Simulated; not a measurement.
# PH₃+ (doublet): from Hartree-Fock to the top rungs at distance P1–H2 = 1.747 Å, cc-pVDZ

Aim: climb from Hartree-Fock through coupled cluster and multireference methods for PH₃+ (doublet) at one geometry and basis, and see what each rung misses.

Method: cc-pVDZ, core rule «outside noble gas», up to 5 orbitals frozen; program: unnamed code, Gaussian basis.

To be run: UHF; CCSD(T) on ROHF; CCSD(T) on UHF; BCCD(T) on ROHF; CISD as a restricted active space (open shells left free, so some higher excitations enter); CCSDT(Q) on ROHF; CCSDT(Q) on UHF; CCSDTQ on ROHF; CCSDTQ on UHF; CASSCF and MRCISD+Q, 3 electrons in 3 orbitals; CASSCF and NEVPT2, 3 electrons in 3 orbitals; CASSCF and MRCISD+Q, 7 electrons in 7 orbitals; CASSCF and NEVPT2, 7 electrons in 7 orbitals; Full CI.

## 1. The geometry

The geometry derives from a PBE0/def2-TZVP stationary point (not a proven minimum). One bond is set to the value named and the two fragments are kept rigid.

4 atoms, charge 1, spin multiplicity 2.

Atoms are counted from 1 here; the program's logs count them from 0.

Bond lengths: P1–H3 1.405 Å, P1–H4 1.405 Å. Angles: H3–P1–H4 113.3°.

In the tables R marks a restricted open-shell determinant and U an unrestricted one; 'valence' is the active space of 7 electrons in 7 orbitals; 'pair' is the active space of 3 electrons in 3 orbitals; energies count from the table's Hartree-Fock row.

## 2. UHF

Input file in.yaml:

```yaml
crystal:
  periodic: [false, false, false]
  atoms:
    - {symbol: P, position_ang: [-0.009704, -0.000150, -0.035641]}
    - {symbol: H, position_ang: [1.674267, 0.017947, 0.429035]}
    - {symbol: H, position_ang: [-0.700192, 1.166680, 0.331478]}
    - {symbol: H, position_ang: [-0.675868, -1.180022, 0.334723]}
basis:
  gaussian: {orbitals: cc-pVDZ}
total_charge: 1
magnetization: {spin_polarized: true, initial_magnetization: 1}
hamiltonian: {xc: hf}
output: {orbitals: {seedname: orbitals}}
```

On the command line:

```
> dft run in.yaml --threads 1 --pin off --events-out ev --progress --plain --max-ram 2816MiB --backend cpu
```

Standard output:

```text
Functional definition: HF
  name "HF"
  cite "Fock, Z. Phys. 61, 126 (1930) doi:10.1007/BF01340294"
  parent pbe
  exchange = exact_x
  correlation = 0
324 factors; integrals over basis functions are off by at most 1.6e-3 eV
mean field evaluation 1: about -9308.9338 eV, gradient 7.3e0 eV
mean field evaluation 2: about -9308.9522 eV, gradient 7.3e0 eV
mean field evaluation 4: about -9309.5639 eV, gradient 7.1e-1 eV
mean field evaluation 8: about -9309.5744 eV, gradient 7.4e-3 eV
mean field -9309.57436806 eV, -342.1205477702 hartree, gradient 5.0e-5 eV, S^2 0.757758; 0 other end points of the search recorded, 0 dependent functions left out
reference -9309.57436806 eV, -342.1205477702 hartree; 9, 8 occupied and 24, 25 virtual orbitals, 324 factors
Total energy: -9309.57436806 eV, -342.1205477702 hartree
```

It took 0.15 s on 1 thread of AMD EPYC 7R13, shared host.

From the report: ⟨S²⟩ of the determinant 0.758 (pure doublet: 0.75).

## 3. CCSD(T) on ROHF

Changes to in.yaml since step 2:

```diff
@@ -10,4 +10,4 @@
 total_charge: 1
-magnetization: {spin_polarized: true, initial_magnetization: 1}
-hamiltonian: {xc: hf}
-output: {orbitals: {seedname: orbitals}}
+magnetization: {spin_polarized: false, initial_magnetization: 1}
+correlation: {method: ccsd_t, electrons: outside_noble_gas}
+output: {forces: true}
```

Same command.

Standard output:

```text
Functional definition: HF
  name "HF"
  cite "Fock, Z. Phys. 61, 126 (1930) doi:10.1007/BF01340294"
  parent pbe
  exchange = exact_x
  correlation = 0
324 factors; integrals over basis functions are off by at most 1.6e-3 eV
mean field evaluation 1: about -9308.9299 eV, gradient 9.1e0 eV
mean field evaluation 2: about -9308.9472 eV, gradient 9.1e0 eV
mean field evaluation 4: about -9309.5009 eV, gradient 7.0e-1 eV
mean field evaluation 8: about -9309.5073 eV, gradient 1.3e-3 eV
mean field evaluation 16: about -9309.5068 eV, gradient 1.6e-1 eV
mean field -9309.50729370 eV, -342.1180828330 hartree, gradient 8.2e-6 eV, S^2 0.750000; 0 other end points of the search recorded, 0 dependent functions left out
5 core orbitals not correlated: weight in the atoms' cores, before any rotation towards them, 1.000 or more for the frozen orbitals, at most 0.000 for the correlated occupied ones
reference -9309.50729370 eV, -342.1180828330 hartree; 4, 3 occupied and 24, 25 virtual orbitals, 324 factors
second order -2.93806695 eV of doubles, -0.04233018 eV of singles
cycle   1  -3.52894187 eV  change   -5.5e-1 eV  update   5.6e-2
cycle   2  -3.74569449 eV  change   -2.2e-1 eV  update   2.2e-2
cycle   3  -3.75664881 eV  change   -1.1e-2 eV  update   5.8e-3
cycle   4  -3.75753010 eV  change   -8.8e-4 eV  update   2.1e-3
cycle   5  -3.75729495 eV  change    2.4e-4 eV  update   1.1e-3
cycle   6  -3.75743168 eV  change   -1.4e-4 eV  update   4.3e-4
cycle   7  -3.75758160 eV  change   -1.5e-4 eV  update   1.5e-4
cycle   8  -3.75755309 eV  change    2.9e-5 eV  update   6.1e-5
cycle   9  -3.75754205 eV  change    1.1e-5 eV  update   2.3e-5
cycle  10  -3.75754754 eV  change   -5.5e-6 eV  update   8.6e-6
cycle  11  -3.75754862 eV  change   -1.1e-6 eV  update   3.9e-6
cycle  12  -3.75754762 eV  change    1.0e-6 eV  update   1.4e-6
perturbative correction -0.08576005 eV, -0.0031516238 hartree
the calculation of the forces begins
Total energy: -9313.35060138 eV, -342.2593217850 hartree
Atom 0 at    -0.009704    -0.000150    -0.035641 Å, force     3.672701     0.039074     0.727525 eV/Å
Atom 1 at     1.674267     0.017947     0.429035 Å, force    -3.471709    -0.037261    -0.923183 eV/Å
Atom 2 at    -0.700192     1.166680     0.331478 Å, force    -0.102228     0.166188     0.097598 eV/Å
Atom 3 at    -0.675868    -1.180022     0.334723 Å, force    -0.098764    -0.168001     0.098060 eV/Å
Dipole moment:     0.064744     0.000812     0.102133 e Å
```

Wall time 0.76 s (1 thread of AMD EPYC 7R13, shared host).

From the report: correlation -3.8433 eV; T1 0.017; largest double amplitude 0.09.

## 4. CCSD(T) on UHF

Changes to in.yaml since step 3:

```diff
@@ -10,3 +10,3 @@
 total_charge: 1
-magnetization: {spin_polarized: false, initial_magnetization: 1}
+magnetization: {spin_polarized: true, initial_magnetization: 1}
 correlation: {method: ccsd_t, electrons: outside_noble_gas}
```

Launched as before.

Standard output:

```text
Functional definition: HF
  name "HF"
  cite "Fock, Z. Phys. 61, 126 (1930) doi:10.1007/BF01340294"
  parent pbe
  exchange = exact_x
  correlation = 0
324 factors; integrals over basis functions are off by at most 1.6e-3 eV
mean field evaluation 1: about -9308.9338 eV, gradient 7.3e0 eV
mean field evaluation 2: about -9308.9522 eV, gradient 7.3e0 eV
mean field evaluation 4: about -9309.5639 eV, gradient 7.1e-1 eV
mean field evaluation 8: about -9309.5744 eV, gradient 7.4e-3 eV
mean field evaluation 16: about -9309.5494 eV, gradient 2.5e-1 eV
mean field -9309.57436806 eV, -342.1205477702 hartree, gradient 2.9e-6 eV, S^2 0.757758; 0 other end points of the search recorded, 0 dependent functions left out
5 core orbitals not correlated: weight in the atoms' cores, before any rotation towards them, 1.000 or more for the frozen orbitals, at most 0.000 for the correlated occupied ones
reference -9309.57436806 eV, -342.1205477702 hartree; 4, 3 occupied and 24, 25 virtual orbitals, 324 factors
second order -2.91867494 eV of doubles, -0.00000000 eV of singles
cycle   1  -3.46222181 eV  change   -5.4e-1 eV  update   5.6e-2
cycle   2  -3.67969901 eV  change   -2.2e-1 eV  update   2.2e-2
cycle   3  -3.69057026 eV  change   -1.1e-2 eV  update   5.5e-3
cycle   4  -3.69167442 eV  change   -1.1e-3 eV  update   2.0e-3
cycle   5  -3.69160595 eV  change    6.8e-5 eV  update   1.0e-3
cycle   6  -3.69175876 eV  change   -1.5e-4 eV  update   4.1e-4
cycle   7  -3.69190305 eV  change   -1.4e-4 eV  update   1.5e-4
cycle   8  -3.69187084 eV  change    3.2e-5 eV  update   6.1e-5
cycle   9  -3.69185762 eV  change    1.3e-5 eV  update   2.2e-5
cycle  10  -3.69186330 eV  change   -5.7e-6 eV  update   7.5e-6
cycle  11  -3.69186392 eV  change   -6.2e-7 eV  update   3.2e-6
cycle  12  -3.69186292 eV  change    1.0e-6 eV  update   1.3e-6
cycle  13  -3.69186293 eV  change   -8.4e-9 eV  update   5.9e-7
perturbative correction -0.08454402 eV, -0.0031069356 hartree
the calculation of the forces begins
Total energy: -9313.35077502 eV, -342.2593281660 hartree
Atom 0 at    -0.009704    -0.000150    -0.035641 Å, force     3.673064     0.039078     0.727573 eV/Å
Atom 1 at     1.674267     0.017947     0.429035 Å, force    -3.472196    -0.037266    -0.923273 eV/Å
Atom 2 at    -0.700192     1.166680     0.331478 Å, force    -0.102163     0.165934     0.097619 eV/Å
Atom 3 at    -0.675868    -1.180022     0.334723 Å, force    -0.098705    -0.167746     0.098081 eV/Å
Dipole moment:     0.064735     0.000812     0.102124 e Å
```

It took 0.76 s on 1 thread of AMD EPYC 7R13, shared host.

From the report: ⟨S²⟩ of the determinant 0.758 (pure doublet: 0.75); correlation -3.7764 eV; T1 0.012; largest double amplitude 0.09.

## 5. BCCD(T) on ROHF

Changes to in.yaml since step 4:

```diff
@@ -10,4 +10,3 @@
 total_charge: 1
-magnetization: {spin_polarized: true, initial_magnetization: 1}
-correlation: {method: ccsd_t, electrons: outside_noble_gas}
-output: {forces: true}
+magnetization: {spin_polarized: false, initial_magnetization: 1}
+correlation: {method: bccd_t, electrons: outside_noble_gas}
```

Launched as before.

Standard output:

```text
Functional definition: HF
  name "HF"
  cite "Fock, Z. Phys. 61, 126 (1930) doi:10.1007/BF01340294"
  parent pbe
  exchange = exact_x
  correlation = 0
324 factors; integrals over basis functions are off by at most 1.6e-3 eV
mean field evaluation 1: about -9308.9299 eV, gradient 9.1e0 eV
mean field evaluation 2: about -9308.9472 eV, gradient 9.1e0 eV
mean field evaluation 4: about -9309.5009 eV, gradient 7.0e-1 eV
mean field evaluation 8: about -9309.5073 eV, gradient 1.3e-3 eV
mean field evaluation 16: about -9309.5068 eV, gradient 1.6e-1 eV
mean field -9309.50729370 eV, -342.1180828330 hartree, gradient 8.2e-6 eV, S^2 0.750000; 0 other end points of the search recorded, 0 dependent functions left out
5 core orbitals not correlated: weight in the atoms' cores, before any rotation towards them, 1.000 or more for the frozen orbitals, at most 0.000 for the correlated occupied ones
reference -9309.50729370 eV, -342.1180828330 hartree; 4, 3 occupied and 24, 25 virtual orbitals, 324 factors
second order -2.93806695 eV of doubles, -0.04233018 eV of singles
cycle   1  -3.54041268 eV  change   -5.6e-1 eV  update   5.6e-2
cycle   2  -3.74817201 eV  change   -2.1e-1 eV  update   2.3e-2
cycle   3  -3.75685955 eV  change   -8.7e-3 eV  update   6.3e-3
cycle   4  -3.75697614 eV  change   -1.2e-4 eV  update   2.4e-3
cycle   5  -3.75635985 eV  change    6.2e-4 eV  update   1.2e-3
cycle   6  -3.75637472 eV  change   -1.5e-5 eV  update   4.5e-4
cycle   7  -3.75651494 eV  change   -1.4e-4 eV  update   1.6e-4
cycle   8  -3.75651774 eV  change   -2.8e-6 eV  update   6.2e-5
cycle   9  -3.75649629 eV  change    2.1e-5 eV  update   2.2e-5
cycle  10  -3.75650472 eV  change   -8.4e-6 eV  update   7.8e-6
cycle  11  -3.75650584 eV  change   -1.1e-6 eV  update   3.6e-6
perturbative correction -0.08722507 eV, -0.0032054622 hartree
Total energy: -9313.35102461 eV, -342.2593373385 hartree
```

Run time: 0.67 s. Hardware: 1 thread of AMD EPYC 7R13, shared host.

From the report: correlation -3.8437 eV; largest double amplitude 0.09.

## 6. CISD as a restricted active space (open shells left free, so some higher excitations enter)

Changes to in.yaml since step 5:

```diff
@@ -11,2 +11,2 @@
 magnetization: {spin_polarized: false, initial_magnetization: 1}
-correlation: {method: bccd_t, electrons: outside_noble_gas}
+correlation: {active_space: {ras: {orbitals: [3, 1, 24], electrons: 7, max_holes: 2, max_particles: 2}, fixed_orbitals: true}}
```

Launched as before.

Standard output:

```text
Functional definition: HF
  name "HF"
  cite "Fock, Z. Phys. 61, 126 (1930) doi:10.1007/BF01340294"
  parent pbe
  exchange = exact_x
  correlation = 0
324 factors; integrals over basis functions are off by at most 1.6e-3 eV
mean field evaluation 1: about -9308.9299 eV, gradient 9.1e0 eV
mean field evaluation 2: about -9308.9472 eV, gradient 9.1e0 eV
mean field evaluation 4: about -9309.5009 eV, gradient 7.0e-1 eV
mean field evaluation 8: about -9309.5073 eV, gradient 1.3e-3 eV
mean field -9309.50729370 eV, -342.1180828330 hartree, gradient 8.2e-6 eV, S^2 0.750000; 0 other end points of the search recorded, 0 dependent functions left out
reference -9309.50729370 eV, -342.1180828330 hartree; 9, 8 occupied and 24, 25 virtual orbitals, 324 factors
state -9313.10902351 eV, -342.2504439619 hartree
Total energy: -9313.10902351 eV, -342.2504439619 hartree
```

Run time: 0.39 s. Hardware: 1 thread of AMD EPYC 7R13, shared host.

From the report: 7,101 determinants.

## 7. CCSDT(Q) on ROHF

Changes to in.yaml since step 6:

```diff
@@ -11,2 +11,2 @@
 magnetization: {spin_polarized: false, initial_magnetization: 1}
-correlation: {active_space: {ras: {orbitals: [3, 1, 24], electrons: 7, max_holes: 2, max_particles: 2}, fixed_orbitals: true}}
+correlation: {method: ccsdt_q, electrons: outside_noble_gas}
```

Same command.

Standard output:

```text
Functional definition: HF
  name "HF"
  cite "Fock, Z. Phys. 61, 126 (1930) doi:10.1007/BF01340294"
  parent pbe
  exchange = exact_x
  correlation = 0
601 factors; integrals over basis functions are off by at most 1.6e-7 eV
mean field evaluation 1: about -9308.9296 eV, gradient 9.1e0 eV
mean field evaluation 2: about -9308.9472 eV, gradient 9.1e0 eV
mean field evaluation 4: about -9309.5009 eV, gradient 7.0e-1 eV
mean field evaluation 8: about -9309.5073 eV, gradient 1.3e-3 eV
mean field evaluation 16: about -9309.5073 eV, gradient 2.8e-2 eV
mean field -9309.50730085 eV, -342.1180830956 hartree, gradient 8.6e-6 eV, S^2 0.750000; 0 other end points of the search recorded, 0 dependent functions left out
5 core orbitals not correlated: weight in the atoms' cores, before any rotation towards them, 1.000 or more for the frozen orbitals, at most 0.000 for the correlated occupied ones
reference -9309.50730085 eV, -342.1180830956 hartree; 4, 3 occupied and 24, 25 virtual orbitals, 601 factors
second order -2.93810427 eV of doubles, -0.04233035 eV of singles
cycle   1  -3.52894639 eV  change   -5.5e-1 eV  update   6.1e-2
cycle   2  -3.84188276 eV  change   -3.1e-1 eV  update   2.7e-2
cycle   3  -3.86007912 eV  change   -1.8e-2 eV  update   7.7e-3
cycle   4  -3.86505911 eV  change   -5.0e-3 eV  update   3.4e-3
cycle   5  -3.86449895 eV  change    5.6e-4 eV  update   1.5e-3
cycle   6  -3.86449751 eV  change    1.4e-6 eV  update   7.2e-4
cycle   7  -3.86501913 eV  change   -5.2e-4 eV  update   3.5e-4
cycle   8  -3.86503635 eV  change   -1.7e-5 eV  update   1.5e-4
cycle   9  -3.86493686 eV  change    9.9e-5 eV  update   6.5e-5
cycle  10  -3.86494738 eV  change   -1.1e-5 eV  update   2.7e-5
cycle  11  -3.86496712 eV  change   -2.0e-5 eV  update   1.3e-5
cycle  12  -3.86496785 eV  change   -7.4e-7 eV  update   5.9e-6
cycle  13  -3.86496050 eV  change    7.4e-6 eV  update   2.6e-6
cycle  14  -3.86495869 eV  change    1.8e-6 eV  update   9.9e-7
cycle  15  -3.86495885 eV  change   -1.7e-7 eV  update   4.5e-7
perturbative correction -0.00270235 eV, -0.0000993095 hartree
Total energy: -9313.37496206 eV, -342.2602170233 hartree
```

Run time: 3.3 s. Hardware: 1 thread of AMD EPYC 7R13, shared host.

From the report: correlation -3.8677 eV; T1 0.017; largest double amplitude 0.09.

## 8. CCSDT(Q) on UHF

Changes to in.yaml since step 7:

```diff
@@ -10,3 +10,3 @@
 total_charge: 1
-magnetization: {spin_polarized: false, initial_magnetization: 1}
+magnetization: {spin_polarized: true, initial_magnetization: 1}
 correlation: {method: ccsdt_q, electrons: outside_noble_gas}
```

Launched as before.

Standard output:

```text
Functional definition: HF
  name "HF"
  cite "Fock, Z. Phys. 61, 126 (1930) doi:10.1007/BF01340294"
  parent pbe
  exchange = exact_x
  correlation = 0
601 factors; integrals over basis functions are off by at most 1.6e-7 eV
mean field evaluation 1: about -9308.9335 eV, gradient 7.3e0 eV
mean field evaluation 2: about -9308.9522 eV, gradient 7.3e0 eV
mean field evaluation 4: about -9309.5639 eV, gradient 7.1e-1 eV
mean field evaluation 8: about -9309.5744 eV, gradient 7.4e-3 eV
mean field evaluation 16: about -9309.5492 eV, gradient 2.5e-1 eV
mean field -9309.57437550 eV, -342.1205480436 hartree, gradient 2.9e-6 eV, S^2 0.757758; 0 other end points of the search recorded, 0 dependent functions left out
5 core orbitals not correlated: weight in the atoms' cores, before any rotation towards them, 1.000 or more for the frozen orbitals, at most 0.000 for the correlated occupied ones
reference -9309.57437550 eV, -342.1205480436 hartree; 4, 3 occupied and 24, 25 virtual orbitals, 601 factors
second order -2.91871180 eV of doubles, -0.00000000 eV of singles
cycle   1  -3.46222577 eV  change   -5.4e-1 eV  update   6.0e-2
cycle   2  -3.77436313 eV  change   -3.1e-1 eV  update   2.7e-2
cycle   3  -3.79246952 eV  change   -1.8e-2 eV  update   7.6e-3
cycle   4  -3.79795685 eV  change   -5.5e-3 eV  update   3.4e-3
cycle   5  -3.79769082 eV  change    2.7e-4 eV  update   1.5e-3
cycle   6  -3.79774276 eV  change   -5.2e-5 eV  update   7.4e-4
cycle   7  -3.79826433 eV  change   -5.2e-4 eV  update   3.6e-4
cycle   8  -3.79827179 eV  change   -7.5e-6 eV  update   1.6e-4
cycle   9  -3.79817248 eV  change    9.9e-5 eV  update   7.0e-5
cycle  10  -3.79818553 eV  change   -1.3e-5 eV  update   3.1e-5
cycle  11  -3.79820716 eV  change   -2.2e-5 eV  update   1.5e-5
cycle  12  -3.79820626 eV  change    9.0e-7 eV  update   6.6e-6
cycle  13  -3.79819753 eV  change    8.7e-6 eV  update   2.9e-6
cycle  14  -3.79819560 eV  change    1.9e-6 eV  update   1.2e-6
cycle  15  -3.79819602 eV  change   -4.2e-7 eV  update   5.7e-7
cycle  16  -3.79819664 eV  change   -6.2e-7 eV  update   2.5e-7
perturbative correction -0.00270381 eV, -0.0000993633 hartree
Total energy: -9313.37527595 eV, -342.2602285588 hartree
```

Run time: 3 s. Hardware: 1 thread of AMD EPYC 7R13, shared host.

From the report: ⟨S²⟩ of the determinant 0.758 (pure doublet: 0.75); correlation -3.8009 eV; T1 0.012; largest double amplitude 0.09.

## 9. CCSDTQ on ROHF

Changes to in.yaml since step 8:

```diff
@@ -10,3 +10,3 @@
 total_charge: 1
-magnetization: {spin_polarized: true, initial_magnetization: 1}
-correlation: {method: ccsdt_q, electrons: outside_noble_gas}
+magnetization: {spin_polarized: false, initial_magnetization: 1}
+correlation: {method: ccsdtq, electrons: outside_noble_gas}
```

On the command line:

```
> dft run in.yaml --threads 2 --pin off --events-out ev --progress --plain --max-ram 16896MiB --backend cuda --devices 0, --max-vram 18GiB
```

Standard output:

```text
Functional definition: HF
  name "HF"
  cite "Fock, Z. Phys. 61, 126 (1930) doi:10.1007/BF01340294"
  parent pbe
  exchange = exact_x
  correlation = 0
601 factors; integrals over basis functions are off by at most 1.6e-7 eV
mean field evaluation 1: about -9308.9296 eV, gradient 9.1e0 eV
mean field evaluation 2: about -9308.9472 eV, gradient 9.1e0 eV
mean field evaluation 4: about -9309.5007 eV, gradient 7.0e-1 eV
mean field evaluation 8: about -9309.5073 eV, gradient 1.3e-3 eV
mean field evaluation 16: about -9309.5073 eV, gradient 2.8e-2 eV
mean field -9309.50730085 eV, -342.1180830956 hartree, gradient 8.6e-6 eV, S^2 0.750000; 0 other end points of the search recorded, 0 dependent functions left out
5 core orbitals not correlated: weight in the atoms' cores, before any rotation towards them, 1.000 or more for the frozen orbitals, at most 0.000 for the correlated occupied ones
reference -9309.50730085 eV, -342.1180830956 hartree; 4, 3 occupied and 24, 25 virtual orbitals, 601 factors
second order -2.93810427 eV of doubles, -0.04233035 eV of singles
cycle   1  -3.52894782 eV  change   -5.5e-1 eV  update   6.1e-2
cycle   2  -3.84697378 eV  change   -3.2e-1 eV  update   2.7e-2
cycle   3  -3.85940794 eV  change   -1.2e-2 eV  update   8.0e-3
cycle   4  -3.86771134 eV  change   -8.3e-3 eV  update   3.7e-3
cycle   5  -3.86828512 eV  change   -5.7e-4 eV  update   1.6e-3
cycle   6  -3.86788167 eV  change    4.0e-4 eV  update   7.5e-4
cycle   7  -3.86809019 eV  change   -2.1e-4 eV  update   3.9e-4
cycle   8  -3.86833761 eV  change   -2.5e-4 eV  update   1.7e-4
cycle   9  -3.86820222 eV  change    1.4e-4 eV  update   7.9e-5
cycle  10  -3.86818964 eV  change    1.3e-5 eV  update   3.6e-5
cycle  11  -3.86819424 eV  change   -4.6e-6 eV  update   1.9e-5
cycle  12  -3.86820524 eV  change   -1.1e-5 eV  update   9.4e-6
cycle  13  -3.86820393 eV  change    1.3e-6 eV  update   4.8e-6
cycle  14  -3.86820007 eV  change    3.9e-6 eV  update   2.5e-6
cycle  15  -3.86819889 eV  change    1.2e-6 eV  update   9.4e-7
cycle  16  -3.86819902 eV  change   -1.3e-7 eV  update   4.6e-7
Total energy: -9313.37549987 eV, -342.2602367877 hartree
```

Run time: 11 s. Hardware: 1 × H100 (card shared with other runs) with 2 threads of AMD EPYC 7R13, shared host; peak host memory 0.85 GiB.

From the report: correlation -3.8682 eV; T1 0.017; largest double amplitude 0.09.

(Part 1 of 2 ends here.)
